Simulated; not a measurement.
# CH3Al (singlet): one geometry, many settings

Aim: run CH3Al (singlet) at one geometry under a spread of methods and options, and see what each costs and gives.

Program: an electronic-structure code, Gaussian basis. Level of theory: the settings change from run to run. These are calculated values, not measurements.

31 further runs of the same task are left out: 2 for a known fault of the program, 17 that didn't finish, 12 set aside as unsound or not needed. Runs told in other sessions of the task aren't counted.

### Step 1. What is computed

The geometry is a PBE0/def2-TZVP stationary point (not a proven minimum) of the parent state, kept for this charge and spin.

5 atoms, charge 0, spin multiplicity 1.

Atoms are counted from 1 here; the program's logs count them from 0.

Bond lengths: Al1–C2 1.889 Å, Al1–H3 1.584 Å, Al1–H4 1.584 Å, C2–H5 1.082 Å. Angles: C2–Al1–H3 119.2°, C2–Al1–H4 119.2°, H3–Al1–H4 121.5°, Al1–C2–H5 180.0°.

### Step 2. CCSD on RHF/cc-pVDZ

Input file in.yaml:

```yaml
crystal:
  periodic: [false, false, false]
  atoms:
    - {symbol: Al, position_ang: [0.000000, 0.000000, 0.574312]}
    - {symbol: C, position_ang: [0.000000, 0.000000, -1.315163]}
    - {symbol: H, position_ang: [0.000000, 1.382040, 1.347560]}
    - {symbol: H, position_ang: [0.000000, -1.382040, 1.347560]}
    - {symbol: H, position_ang: [0.000000, 0.000000, -2.397288]}
basis:
  gaussian: {orbitals: cc-pVDZ}
magnetization: {spin_polarized: false}
correlation: {method: ccsd, electrons: valence}
output: {forces: true}
```

The run is started by

```
> dft run in.yaml --threads 1 --pin off --events-out ev --progress --plain --max-ram 2393MiB
```

The log of the run:

```text
Functional definition: HF
  name "HF"
  cite "Fock, Z. Phys. 61, 126 (1930) doi:10.1007/BF01340294"
  parent pbe
  exchange = exact_x
  correlation = 0
443 factors; integrals over basis functions are off by at most 9.2e-4 eV
mean field evaluation 1: about -7655.5972 eV, gradient 1.3e1 eV
mean field evaluation 2: about -7655.5987 eV, gradient 1.3e1 eV
mean field evaluation 4: about -7656.5736 eV, gradient 1.6e0 eV
mean field evaluation 8: about -7656.5875 eV, gradient 4.9e-4 eV
mean field evaluation 16: about -7656.5867 eV, gradient 2.5e-1 eV
mean field evaluation 32: about -7656.5874 eV, gradient 5.2e-2 eV
mean field evaluation 64: about -7655.6551 eV, gradient 3.9e-3 eV
mean field -7656.58746555 eV, -281.3743995375 hartree, gradient 2.7e-6 eV, S^2 0.000000; 6 other end points of the search recorded, 0 dependent functions left out; unrestricted orbitals would lower it
mean field evaluation 96: about -7657.6023 eV, gradient 3.2e-4 eV
determinant -7656.58746555 eV, -281.3743995375 hartree, with singles and doubles -7662.30225611 eV, -281.5844142169 hartree
determinant -7655.65507823 eV, -281.3401349357 hartree, with singles and doubles -7661.29543090 eV, -281.5474140729 hartree
unrestricted determinant -7657.60392525 eV, -281.4117537426 hartree, S^2 0.9837
6 core orbitals not correlated: weight in the atoms' cores, before any rotation towards them, 1.000 or more for the frozen orbitals, at most 0.000 for the correlated occupied ones
reference -7656.58746555 eV, -281.3743995375 hartree; 5, 5 occupied and 36, 36 virtual orbitals, 443 factors
second order -4.60375968 eV of doubles, -0.00000000 eV of singles
cycle   1  -5.71711515 eV  change   -2.3e-3 eV  update   4.4e-3
cycle   2  -5.71854892 eV  change   -1.4e-3 eV  update   3.7e-3
cycle   3  -5.72163914 eV  change   -3.1e-3 eV  update   2.9e-3
cycle   4  -5.72339906 eV  change   -1.8e-3 eV  update   1.3e-3
cycle   5  -5.72507155 eV  change   -1.7e-3 eV  update   4.3e-4
cycle   6  -5.72571923 eV  change   -6.5e-4 eV  update   2.0e-4
cycle   7  -5.72545266 eV  change    2.7e-4 eV  update   8.6e-5
cycle   8  -5.72538075 eV  change    7.2e-5 eV  update   3.8e-5
cycle   9  -5.72538103 eV  change   -2.8e-7 eV  update   2.2e-5
cycle  10  -5.72538454 eV  change   -3.5e-6 eV  update   5.8e-6
cycle  11  -5.72538244 eV  change    2.1e-6 eV  update   2.0e-6
cycle  12  -5.72538158 eV  change    8.7e-7 eV  update   6.0e-7
cycle  13  -5.72538127 eV  change    3.1e-7 eV  update   2.0e-7
the calculation of the forces begins
Total energy: -7662.31284682 eV, -281.5848034183 hartree
Atom 0 at     0.000000     0.000000     0.574312 Å, force    -0.000000     0.000000     0.014116 eV/Å
Atom 1 at     0.000000     0.000000    -1.315163 Å, force     0.000000    -0.000000     0.825476 eV/Å
Atom 2 at     0.000000     1.382040     1.347560 Å, force     0.000000     0.096865    -0.153288 eV/Å
Atom 3 at     0.000000    -1.382040     1.347560 Å, force     0.000000    -0.096865    -0.153288 eV/Å
Atom 4 at     0.000000     0.000000    -2.397288 Å, force    -0.000000     0.000000    -0.533016 eV/Å
Dipole moment:     0.000000    -0.000000    -0.235125 e Å
```

Run time: 2.1 s. Hardware: 1 thread of Intel Xeon Platinum 8259CL at 2.50GHz, shared host.

From the report: correlation -5.7254 eV; T1 0.022; largest double amplitude 0.14.

### Step 3. CASSCF(4,5)/def2-SVP

Edit in.yaml of step 2 so:

```diff
@@ -9,5 +9,3 @@
 basis:
-  gaussian: {orbitals: cc-pVDZ}
-magnetization: {spin_polarized: false}
-correlation: {method: ccsd, electrons: valence}
-output: {forces: true}
+  gaussian: {orbitals: def2-SVP}
+correlation: {active_space: {window: {electrons: 4, orbitals: 5}, states: [{multiplicity: 1, weights: [0.5, 1, 0.5]}]}}
```

Same command.

The log of the run:

```text
Functional definition: HF
  name "HF"
  cite "Fock, Z. Phys. 61, 126 (1930) doi:10.1007/BF01340294"
  parent pbe
  exchange = exact_x
  correlation = 0
805 factors; integrals over basis functions are off by at most 2.5e-7 eV
mean field evaluation 1: about -7652.6385 eV, gradient 1.3e1 eV
mean field evaluation 2: about -7652.6407 eV, gradient 1.3e1 eV
mean field evaluation 4: about -7653.6291 eV, gradient 1.6e0 eV
mean field evaluation 8: about -7653.6433 eV, gradient 5.6e-4 eV
mean field evaluation 16: about -7652.7672 eV, gradient 4.4e-6 eV
mean field evaluation 32: about -7653.5715 eV, gradient 1.1e0 eV
mean field -7653.64334922 eV, -281.2662052581 hartree, gradient 1.8e-6 eV, S^2 0.000000; 6 other end points of the search recorded, 0 dependent functions left out
reference -7653.64334922 eV, -281.2662052581 hartree; 11, 11 occupied and 36, 36 virtual orbitals, 805 factors
state -7654.49034658 eV, -281.2973318370 hartree
state -7654.38015728 eV, -281.2932824549 hartree
state -7652.95934469 eV, -281.2410685553 hartree
1 active orbitals were swapped for others, from the solution at -7653.99666965 eV, -281.2791895443 hartree to that at -7654.05250146 eV, -281.2812413255 hartree; typed "places" are swapped only where nearly empty or full, and so, without "given_window_search", are "orbital_numbers", "shells" and a window whose orbitals a file names under [Active]
Total energy: -7654.05250146 eV, -281.2812413255 hartree
```

Run time: 10 s. Hardware: 1 thread of Intel Xeon Platinum 8259CL at 2.50GHz, shared host.

From the report: 100 determinants; active occupations (of the averaged states) 1.97, 1.00, 1.00, 0.02, 0.01.

### Step 4. MP2 on UHF/cc-pVDZ

Edit in.yaml of step 3 so:

```diff
@@ -9,3 +9,5 @@
 basis:
-  gaussian: {orbitals: def2-SVP}
-correlation: {active_space: {window: {electrons: 4, orbitals: 5}, states: [{multiplicity: 1, weights: [0.5, 1, 0.5]}]}}
+  gaussian: {orbitals: cc-pVDZ}
+magnetization: {spin_polarized: true, initial_magnetization: 0}
+correlation: {method: mp2, electrons: all}
+output: {forces: true}
```

The command is unchanged.

The log of the run:

```text
Functional definition: HF
  name "HF"
  cite "Fock, Z. Phys. 61, 126 (1930) doi:10.1007/BF01340294"
  parent pbe
  exchange = exact_x
  correlation = 0
443 factors; integrals over basis functions are off by at most 9.2e-4 eV
mean field evaluation 1: about -7655.5972 eV, gradient 9.0e0 eV
mean field evaluation 2: about -7655.5987 eV, gradient 9.0e0 eV
mean field evaluation 4: about -7656.5736 eV, gradient 1.1e0 eV
mean field evaluation 8: about -7656.5875 eV, gradient 6.9e-4 eV
mean field evaluation 16: about -7657.6039 eV, gradient 6.9e-3 eV
mean field evaluation 32: about -7657.5868 eV, gradient 9.0e-3 eV
mean field evaluation 64: about -7657.5868 eV, gradient 7.1e-6 eV
mean field evaluation 96: about -7657.6016 eV, gradient 5.1e-2 eV
mean field evaluation 128: about -7657.6039 eV, gradient 2.0e-6 eV
mean field -7657.60392529 eV, -281.4117537439 hartree, gradient 2.0e-6 eV, S^2 0.983673; 14 other end points of the search recorded, 0 dependent functions left out
reference -7657.60392529 eV, -281.4117537439 hartree; 11, 11 occupied and 36, 36 virtual orbitals, 443 factors
second order -4.39925339 eV of doubles, -0.00000000 eV of singles
the calculation of the forces begins
Total energy: -7662.00317868 eV, -281.5734233241 hartree
Atom 0 at     0.000000     0.000000     0.574312 Å, force     0.000000     0.000000     0.343058 eV/Å
Atom 1 at     0.000000     0.000000    -1.315163 Å, force    -0.000000     0.000000     0.028702 eV/Å
Atom 2 at     0.000000     1.382040     1.347560 Å, force    -0.000000     0.003720    -0.034106 eV/Å
Atom 3 at     0.000000    -1.382040     1.347560 Å, force     0.000000    -0.003720    -0.034106 eV/Å
Atom 4 at     0.000000     0.000000    -2.397288 Å, force     0.000000    -0.000000    -0.303547 eV/Å
Dipole moment:    -0.000000     0.000000    -0.167566 e Å
```

Wall time 2.4 s (1 thread of Intel Xeon Platinum 8259CL at 2.50GHz, shared host).

From the report: ⟨S²⟩ of the determinant 0.984 (pure singlet: 0.00). The determinant of MP2 (⟨S²⟩ 0.98) is far from a pure spin state, so its energy mixes those of several spin states; that is harmless only where they are near-degenerate.

### Step 5. HF/STO-3G

Edit in.yaml of step 4 so:

```diff
@@ -9,5 +9,6 @@
 basis:
-  gaussian: {orbitals: cc-pVDZ}
+  gaussian: {orbitals: STO-3G}
 magnetization: {spin_polarized: true, initial_magnetization: 0}
-correlation: {method: mp2, electrons: all}
-output: {forces: true}
+hamiltonian: {xc: hf}
+scf: {lower_state_search: off}
+output: {orbitals: {seedname: orbitals}}
```

Same command.

The log of the run:

```text
Functional definition: HF
  name "HF"
  cite "Fock, Z. Phys. 61, 126 (1930) doi:10.1007/BF01340294"
  parent pbe
  exchange = exact_x
  correlation = 0
these checks for a lower state are left out or cut short: stability, starts, cluster_reference, orbital_swaps, neighbouring_geometries, increment
194 factors; integrals over basis functions are off by at most 5.7e-5 eV
mean field evaluation 1: about -7562.6169 eV, gradient 9.0e0 eV
mean field evaluation 2: about -7562.6206 eV, gradient 9.0e0 eV
mean field evaluation 4: about -7563.3792 eV, gradient 5.6e-1 eV
mean field evaluation 8: about -7563.3821 eV, gradient 1.5e-6 eV
mean field -7563.38212342 eV, -277.9491663913 hartree, gradient 7.2e-6 eV, S^2 0.000000; 0 other end points of the search recorded, 0 dependent functions left out
reference -7563.38212342 eV, -277.9491663913 hartree; 11, 11 occupied and 6, 6 virtual orbitals, 194 factors
Total energy: -7563.38212342 eV, -277.9491663913 hartree
Checks for a lower state left out: stability, starts, cluster_reference, orbital_swaps, neighbouring_geometries, increment
```

It took 0.09 s on 1 thread of Intel Xeon Platinum 8259CL at 2.50GHz, shared host.

From the report: ⟨S²⟩ of the determinant 0.000 (pure singlet: 0.00).

### Step 6. NEVPT2(2,2)/cc-pVDZ

Edit in.yaml of step 5 so:

```diff
@@ -9,6 +9,5 @@
 basis:
-  gaussian: {orbitals: STO-3G}
-magnetization: {spin_polarized: true, initial_magnetization: 0}
-hamiltonian: {xc: hf}
+  gaussian: {orbitals: cc-pVDZ}
+correlation: {method: sc_nevpt2, electrons: outside_noble_gas, active_space: {window: {electrons: 2, orbitals: 2}, states: [{multiplicity: 1, weights: [0.5, 1]}], root: 1}}
+accuracy: high
 scf: {lower_state_search: off}
-output: {orbitals: {seedname: orbitals}}
```

Launched as before.

The log of the run:

```text
Functional definition: HF
  name "HF"
  cite "Fock, Z. Phys. 61, 126 (1930) doi:10.1007/BF01340294"
  parent pbe
  exchange = exact_x
  correlation = 0
these checks for a lower state are left out or cut short: stability, starts, cluster_reference, orbital_swaps, neighbouring_geometries, increment
992 factors; integrals over basis functions are off by at most 3.7e-9 eV
mean field evaluation 1: about -7655.5939 eV, gradient 1.3e1 eV
mean field evaluation 2: about -7655.5979 eV, gradient 1.3e1 eV
mean field evaluation 4: about -7656.5736 eV, gradient 1.6e0 eV
mean field evaluation 8: about -7656.5875 eV, gradient 4.9e-4 eV
mean field -7656.58753565 eV, -281.3744021136 hartree, gradient 9.5e-9 eV, S^2 0.000000; 0 other end points of the search recorded, 0 dependent functions left out
reference -7656.58753565 eV, -281.3744021136 hartree; 11, 11 occupied and 36, 36 virtual orbitals, 992 factors
state -7656.88780942 eV, -281.3854369713 hartree
state -7656.77132929 eV, -281.3811564053 hartree
state -7656.88780942 eV, -281.3854369713 hartree; corrected -7661.33825640 eV, -281.5489878811 hartree
state -7656.77132929 eV, -281.3811564053 hartree; corrected -7661.16618638 eV, -281.5426644246 hartree
Total energy: -7661.16618638 eV, -281.5426644246 hartree
Checks for a lower state left out: stability, starts, cluster_reference, orbital_swaps, neighbouring_geometries, increment
```

Wall time 1.2 s (1 thread of Intel Xeon Platinum 8259CL at 2.50GHz, shared host).

From the report: 2 determinants; active occupations (of the averaged states) 1.20, 0.80.

### Step 7. HF/def2-mTZVP

Input file in.yaml:

```yaml
crystal:
  periodic: [false, false, false]
  atoms:
    - {symbol: Al, position_ang: [0.000000, 0.000000, 0.574312]}
    - {symbol: C, position_ang: [0.000000, 0.000000, -1.315163]}
    - {symbol: H, position_ang: [0.000000, 1.382040, 1.347560]}
    - {symbol: H, position_ang: [0.000000, -1.382040, 1.347560]}
    - {symbol: H, position_ang: [0.000000, 0.000000, -2.397288]}
basis:
  gaussian: {orbitals: def2-mTZVP, point_charges: [{charge: -0.50, position_ang: [3.560, 0.396, -0.889]}]}
magnetization: {spin_polarized: false}
hamiltonian: {xc: hf}
output: {orbitals: {seedname: orbitals}}
```

Same command.

The log of the run:

```text
Functional definition: HF
  name "HF"
  cite "Fock, Z. Phys. 61, 126 (1930) doi:10.1007/BF01340294"
  parent pbe
  exchange = exact_x
  correlation = 0
476 factors; integrals over basis functions are off by at most 1.2e-3 eV
mean field evaluation 1: about -7655.6268 eV, gradient 1.5e1 eV
mean field evaluation 2: about -7655.6288 eV, gradient 1.5e1 eV
mean field evaluation 4: about -7656.8032 eV, gradient 2.0e0 eV
mean field evaluation 8: about -7656.8250 eV, gradient 3.2e-3 eV
mean field evaluation 16: about -7656.0392 eV, gradient 6.1e0 eV
mean field evaluation 32: about -7656.5629 eV, gradient 6.4e-1 eV
mean field -7656.82502056 eV, -281.3831295233 hartree, gradient 1.6e-5 eV, S^2 0.000000; 2 other end points of the search recorded, 0 dependent functions left out
reference -7656.82502056 eV, -281.3831295233 hartree; 11, 11 occupied and 39, 39 virtual orbitals, 476 factors
Total energy: -7656.82502056 eV, -281.3831295233 hartree
```

It took 0.48 s on 1 thread of Intel Xeon Platinum 8259CL at 2.50GHz, shared host.

### Step 8. CCSD on RHF/cc-pVDZ

Edit in.yaml of step 7 so:

```diff
@@ -9,5 +9,5 @@
 basis:
-  gaussian: {orbitals: def2-mTZVP, point_charges: [{charge: -0.50, position_ang: [3.560, 0.396, -0.889]}]}
+  gaussian: {orbitals: cc-pVDZ}
 magnetization: {spin_polarized: false}
-hamiltonian: {xc: hf}
-output: {orbitals: {seedname: orbitals}}
+correlation: {method: ccsd, electrons: outside_noble_gas, diis_vectors: 1}
+output: {forces: true}
```

The command is unchanged.

The log of the run:

```text
Functional definition: HF
  name "HF"
  cite "Fock, Z. Phys. 61, 126 (1930) doi:10.1007/BF01340294"
  parent pbe
  exchange = exact_x
  correlation = 0
443 factors; integrals over basis functions are off by at most 9.2e-4 eV
mean field evaluation 1: about -7655.5972 eV, gradient 1.3e1 eV
mean field evaluation 2: about -7655.5987 eV, gradient 1.3e1 eV
mean field evaluation 4: about -7656.5736 eV, gradient 1.6e0 eV
mean field evaluation 8: about -7656.5875 eV, gradient 4.9e-4 eV
mean field evaluation 16: about -7656.5867 eV, gradient 2.5e-1 eV
mean field evaluation 32: about -7656.5874 eV, gradient 5.2e-2 eV
mean field evaluation 64: about -7655.6551 eV, gradient 3.9e-3 eV
mean field -7656.58746555 eV, -281.3743995375 hartree, gradient 2.7e-6 eV, S^2 0.000000; 6 other end points of the search recorded, 0 dependent functions left out; unrestricted orbitals would lower it
mean field evaluation 96: about -7657.6023 eV, gradient 3.2e-4 eV
determinant -7656.58746555 eV, -281.3743995375 hartree, with singles and doubles -7662.30225611 eV, -281.5844142169 hartree
determinant -7655.65507823 eV, -281.3401349357 hartree, with singles and doubles -7661.29543090 eV, -281.5474140729 hartree
unrestricted determinant -7657.60392525 eV, -281.4117537426 hartree, S^2 0.9837
6 core orbitals not correlated: weight in the atoms' cores, before any rotation towards them, 1.000 or more for the frozen orbitals, at most 0.000 for the correlated occupied ones
reference -7656.58746555 eV, -281.3743995375 hartree; 5, 5 occupied and 36, 36 virtual orbitals, 443 factors
second order -4.60375968 eV of doubles, -0.00000000 eV of singles
cycle   1  -5.71711515 eV  change   -2.3e-3 eV  update   4.4e-3
cycle   2  -5.71854892 eV  change   -1.4e-3 eV  update   3.7e-3
cycle   3  -5.72009304 eV  change   -1.5e-3 eV  update   2.9e-3
cycle   4  -5.72108628 eV  change   -9.9e-4 eV  update   2.0e-3
cycle   5  -5.72188697 eV  change   -8.0e-4 eV  update   1.5e-3
cycle   6  -5.72237647 eV  change   -4.9e-4 eV  update   1.3e-3
cycle   7  -5.72317127 eV  change   -7.9e-4 eV  update   1.1e-3
cycle   8  -5.72380813 eV  change   -6.4e-4 eV  update   8.7e-4
cycle   9  -5.72422810 eV  change   -4.2e-4 eV  update   6.4e-4
cycle  10  -5.72431817 eV  change   -9.0e-5 eV  update   4.9e-4
cycle  11  -5.72448728 eV  change   -1.7e-4 eV  update   4.2e-4
cycle  12  -5.72465885 eV  change   -1.7e-4 eV  update   3.6e-4
cycle  13  -5.72490370 eV  change   -2.4e-4 eV  update   2.8e-4
cycle  14  -5.72497696 eV  change   -7.3e-5 eV  update   2.0e-4
cycle  15  -5.72504331 eV  change   -6.6e-5 eV  update   1.6e-4
cycle  16  -5.72508250 eV  change   -3.9e-5 eV  update   1.4e-4
cycle  17  -5.72516126 eV  change   -7.9e-5 eV  update   1.2e-4
cycle  18  -5.72521721 eV  change   -5.6e-5 eV  update   9.0e-5
cycle  19  -5.72525748 eV  change   -4.0e-5 eV  update   6.6e-5
cycle  20  -5.72526772 eV  change   -1.0e-5 eV  update   5.2e-5
cycle  21  -5.72528705 eV  change   -1.9e-5 eV  update   4.4e-5
cycle  22  -5.72530684 eV  change   -2.0e-5 eV  update   3.8e-5
cycle  23  -5.72533193 eV  change   -2.5e-5 eV  update   2.9e-5
cycle  24  -5.72533862 eV  change   -6.7e-6 eV  update   2.1e-5
cycle  25  -5.72534540 eV  change   -6.8e-6 eV  update   1.7e-5
cycle  26  -5.72534989 eV  change   -4.5e-6 eV  update   1.4e-5
cycle  27  -5.72535887 eV  change   -9.0e-6 eV  update   1.2e-5
cycle  28  -5.72536425 eV  change   -5.4e-6 eV  update   9.2e-6
cycle  29  -5.72536796 eV  change   -3.7e-6 eV  update   6.9e-6
cycle  30  -5.72536908 eV  change   -1.1e-6 eV  update   5.5e-6
cycle  31  -5.72537135 eV  change   -2.3e-6 eV  update   4.7e-6
cycle  32  -5.72537360 eV  change   -2.3e-6 eV  update   3.9e-6
cycle  33  -5.72537625 eV  change   -2.6e-6 eV  update   3.0e-6
cycle  34  -5.72537651 eV  change   -2.6e-7 eV  update   2.2e-6
cycle  35  -5.72537727 eV  change   -7.7e-7 eV  update   1.8e-6
cycle  36  -5.72537788 eV  change   -6.1e-7 eV  update   1.5e-6
cycle  37  -5.72537876 eV  change   -8.8e-7 eV  update   1.3e-6
cycle  38  -5.72537933 eV  change   -5.7e-7 eV  update   9.6e-7
cycle  39  -5.72537967 eV  change   -3.4e-7 eV  update   7.3e-7
cycle  40  -5.72537984 eV  change   -1.6e-7 eV  update   5.7e-7
cycle  41  -5.72538008 eV  change   -2.4e-7 eV  update   5.0e-7
cycle  42  -5.72538032 eV  change   -2.4e-7 eV  update   4.4e-7
cycle  43  -5.72538064 eV  change   -3.3e-7 eV  update   3.2e-7
the calculation of the forces begins
Total energy: -7662.31284619 eV, -281.5848033954 hartree
Atom 0 at     0.000000     0.000000     0.574312 Å, force    -0.000000     0.000000     0.014116 eV/Å
Atom 1 at     0.000000     0.000000    -1.315163 Å, force    -0.000000    -0.000000     0.825477 eV/Å
Atom 2 at     0.000000     1.382040     1.347560 Å, force     0.000000     0.096865    -0.153288 eV/Å
Atom 3 at     0.000000    -1.382040     1.347560 Å, force     0.000000    -0.096865    -0.153288 eV/Å
Atom 4 at     0.000000     0.000000    -2.397288 Å, force     0.000000     0.000000    -0.533016 eV/Å
Dipole moment:     0.000000    -0.000000    -0.235126 e Å
```

Run time: 2.4 s. Hardware: 1 thread of Intel Xeon Platinum 8259CL at 2.50GHz, shared host.

From the report: correlation -5.7254 eV; T1 0.022; largest double amplitude 0.14.

(Part 1 of 2 ends here.)
